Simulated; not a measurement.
With r²SCAN in a plane-wave PAW code, MgCl2 in the trigonal phase (R-3m; Mg on 3a, Cl on 6c) relaxes to a = 3.643 Å, c = 18.253 Å. Mg has 6 nearest neighbours from 2.51 Å (octahedral); Cl has 3 nearest neighbours from 2.51 Å (trigonal pyramidal). Its formation energy from the elements is -2092 meV/atom, with no fitted shifts.

It is gapped at this level: 6.47 eV (smallest direct gap 6.47 eV).

Measured, for comparison: gap (eV) 7.50 [temperature not stated; as given in Andrés Aguado, Andrés Ayuela, José M. López et al., Journal of the Physical Society of Japan (1999), arXiv:cond-mat/9901145] against 6.47. The calculation is for a static lattice.

The workflow started from a Materials Project entry (that database holds measured and hypothetical structures alike); the Crystallography Open Database files this formula in space group No. 166, but the cells were not matched. Its standing as an ambient phase is unchecked. The r²SCAN relaxation kept the symmetry of its start; its stability against distortions is not shown here. A crystal of weakly bound layers computed without a dispersion correction: the cell and the soft elastic constants depend strongly on that. The references are the lowest solids computed at this level, not always the standard phases (solids in place of the gases).

Potentials: the later of the program's two PAW sets.
